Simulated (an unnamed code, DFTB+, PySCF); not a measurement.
# Band gap of cubic BN: levels of theory against measurement

Reference value: 6.2 eV (measured, 300 K, not corrected to a static lattice; as tabulated in arXiv:1206.3780).

```tsv
level (code)	value (eV)	cell (Å³/atom)	difference (eV)
DFTB cp2k-nonscc (DFTB+)	9.52 (direct)	5.91	+3.32
LDA (unnamed code)	4.36 (indirect)	5.91	-1.84
BLYP (unnamed code)	4.87 (indirect)	5.91	-1.33
PBE (unnamed code)	4.47 (indirect)	5.91	-1.73
PBE-D3(BJ) (unnamed code)	4.48 (indirect)	5.86	-1.72
r²SCAN-D4 (unnamed code)	5.01 (indirect)	5.85	-1.19
dielectric-dependent PBE hybrid (unnamed code)	6.27 (indirect)	5.91	+0.07
HSE06 (unnamed code)	5.79 (indirect)	5.91	-0.41
r²SCANh (unnamed code)	5.74 (indirect)	5.91	-0.46
Hartree–Fock (unnamed code)	13.72 (indirect)	5.91	+7.52
G0W0@PBE0 (PySCF)	7.01 ± 0.07	5.91	+0.81
QSGW@PBE (PySCF)	7.00 ± 0.2	5.91	+0.80
```

Leaving aside DFTB cp2k-nonscc (doubt noted below): Once the reference is moved by up to 0.43 eV (a margin picked here for doubts on the reference and the settings, and for temperature and zero-point motion) and values within 0.03 eV count as equal, the nearest can be dielectric-dependent PBE hybrid (+0.07 eV), HSE06 (-0.41 eV), r²SCANh (-0.46 eV), QSGW@PBE (+0.80 eV) or G0W0@PBE0 (+0.81 eV). Among them Hartree–Fock (+7.52 eV) misses by most.

Density-functional gaps are differences of (generalised) Kohn–Sham levels of a static lattice; semilocal ones lie below quasiparticle gaps as a rule. Measured gaps hold zero-point and thermal shifts unless a correction is named.  The dielectric-dependent PBE hybrid took an exact-exchange fraction of 0.217 (1/ε∞ as computed). A ± on a computed value is a rough bar: the spread of its extrapolation, a floor set from checks against published values, or a statistical error. DFTB cp2k-nonscc: the gap is read on the k mesh or supercell of the run alone and can be too large. DFTB cp2k-nonscc: this tight-binding set is not self-consistent in the charges. Values are at the measured cell; PBE-D3(BJ) at the level's own relaxed cell; r²SCAN-D4 at the level's own relaxed cell. Cutoffs and k meshes differ between the levels. The unnamed code's density-functional and Hartree–Fock values are scalar-relativistic unless marked +SOC, with PAW data made under PBE.

Differences are worked out from the printed values.

The unnamed code is a first-principles code.
